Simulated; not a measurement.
W (bcc (W type)): measured values beside static-lattice DFT from the program (plane waves, PAW), each functional on its own relaxed cell.

Basis and source of the measured values:
- a, V: static lattice; 0 K; static lattice: zero-point anharmonic expansion removed; as given in Daniel Mejia-Rodriguez, S. B. Trickey, Physical review. B. (2018), arXiv:1807.09216
- B₀: static lattice; 0 K; zero-point energy and finite temperature contributions removed; as given in Vázquez-Parga, Fernández-Martínez, Viñes, J. Chem. Theory Comput. (2023), doi:10.1021/acs.jctc.3c00612
- C11, C12, C44: 0 K or low temperature; 0 K; extrapolated to 0 K; zero-point effects included; as given in Rui Wang, Xiaoxiao Ma, Linfeng Zhang et al., Physical Review Materials (2022), arXiv:2209.12322

```tsv
quantity	measured	LDA	PBE	PBE+D3(BJ)	PBEsol	r²SCAN	r²SCAN+D4
a (Å)	3.160	3.136	3.184	3.159	3.154	3.168	3.162
V (Å³/atom)	15.78	15.42	16.13	15.77	15.69	15.90	15.81
B₀ (GPa)	312	335	304	320	324	319	324
C11 (GPa)	533	566	514	543	548	555	563
C12 (GPa)	205	219	198	207	210	202	205
C44 (GPa)	163	150	142	154	150	151	154
```

Errors where the measurement is reduced to the static lattice: a: LDA -0.8 %, PBE 0.7 %, PBE+D3(BJ) 0.0 %, PBEsol -0.2 %, r²SCAN 0.3 %, r²SCAN+D4 0.1 %; V: LDA -2.3 %, PBE 2.3 %, PBE+D3(BJ) -0.1 %, PBEsol -0.5 %, r²SCAN 0.8 %, r²SCAN+D4 0.2 %; B₀: LDA 7.3 %, PBE -2.7 %, PBE+D3(BJ) 2.5 %, PBEsol 3.8 %, r²SCAN 2.1 %, r²SCAN+D4 3.7 %.

Where the basis is not the static lattice, differences also hold thermal and zero-point effects, which the calculations leave out.

All cells were relaxed under the symmetry of their starts (and spin orders); stability against distortions was not tested throughout. Rows with no word on spin ran without spin polarisation. Scalar-relativistic: spin–orbit coupling is off unless named, which matters more the heavier the elements.

Potentials: the later of the program's two PAW sets.

The program is a plane-wave DFT code.
